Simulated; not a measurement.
# Data sheet: ZrN (DFT)

ZrN:
```xyz
2
Lattice="0.0000 2.2932 2.2932 2.2932 0.0000 2.2932 2.2932 2.2932 0.0000" Properties=species:S:1:pos:R:3 pbc="T T T"
Zr     2.2932     2.2932     2.2932
N      0.0000     0.0000     0.0000
```

Space group Fm-3m (No. 225), rock salt; conventional cell a = 4.5863 Å, b = 4.5863 Å, c = 4.5863 Å, α = 90.00°, β = 90.00°, γ = 90.00°.

Method: r²SCAN in a plane-wave PAW code. Structure relaxed to zero pressure with the same functional. Other levels are named where they apply.

Cell and energy:

Volume per atom: 12.06 Å³
Density: 7.25 g/cm³
Formation energy from the elements (no fitted shifts): -1.93 eV/atom

Electronic structure:

- Electronic character = metallic (no gap)
- Density of states at the Fermi level = 0.33 states/eV per atom (mean over ±0.08 eV)

Measured values beside these (the calculation is for a static lattice, so differences also hold thermal and zero-point effects unless the basis says static lattice):

| quantity | measured | r²SCAN | basis and source |
|---|---|---|---|
| ΔH_f (eV/atom) | -1.89 | -1.93 | room temperature; 298 K; as given in Rico Friedrich, Stefano Curtarolo, The Journal of Chemical Physics (2024), arXiv:2310.18187 |

The cell was relaxed with r²SCAN under the symmetry of its start. No spin polarisation was allowed. With an odd number of electrons in the cell and no spin polarisation, the count alone makes it a metal. The references are the lowest solids computed at this level, not always the standard phases (solids in place of the gases). Spin–orbit coupling is left out wherever it is not named.

Potentials: the earlier of the program's two PAW sets. The files were generated under PBE; for other functionals the program regenerates the frozen cores, and for LDA and PBEsol the local potential too.
